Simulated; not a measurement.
An input:

Input:
```yaml
crystal:
  lattice:
    - [0.0, 3.0933404039, 3.0933404039]
    - [3.0933404039, 0.0, 3.0933404039]
    - [3.0933404039, 3.0933404039, 0.0]
  atoms:
    - { symbol: In, position: [0.25, 0.25, 0.25] }
    - { symbol: As, position: [0.0, 0.0, 0.0] }
kpoints:
  mp_grid: { grid: [11, 11, 11] }
  band_path:
    path:
      - [[0.0, 0.0, 0.0], [0.5, 0.0, 0.5], [0.625, 0.25, 0.625]]  # Γ-X-U
      - [[0.375, 0.375, 0.75], [0.0, 0.0, 0.0], [0.5, 0.5, 0.5], [0.5, 0.25, 0.75], [0.5, 0.0, 0.5]]  # K-Γ-L-W-X
    npoints: 18
basis: { xc_grid: 2 }
hamiltonian:
  xc: pbe
  pseudopotentials: { paw: { folder: ./paw }, kind: paw }
scf:
  n_extra_bands: 8
  convergence: { dr2_threshold: 0.0000000001 }
  occupations: { method: gaussian, width: 0.05 }
checkpoint: { write: metal.run }
output:
  forces: true
  stress: true
  eigenvalues: true
  cutoff_correction: 700 eV
  dos:
    e_range: [-15.0, 12.0]
    de: 0.05
    nscf_kmesh: { grid: [17, 17, 17] }
    projected: { site_lists: { cell: [As, In] } }
```

**Question.** How many symmetry operations and irreducible k-points will the run report?

**Answer.** 24 operations, 56 of 1331 k-points.

**Question.** With a cutoff of 420 eV, how many plane waves at Γ?

**Answer.** 1139.

It took around 16 core-seconds (rough) on shared server cores.

Space group F-43m (zinc blende). The cell was relaxed with PBE under the symmetry of its start. The measured gap is 0.44 eV (E0, Γ; static lattice; as given in arXiv:2302.06325), which this level misses.

Potentials: the earlier of the program's two PAW sets.

The program is a plane-wave DFT code.
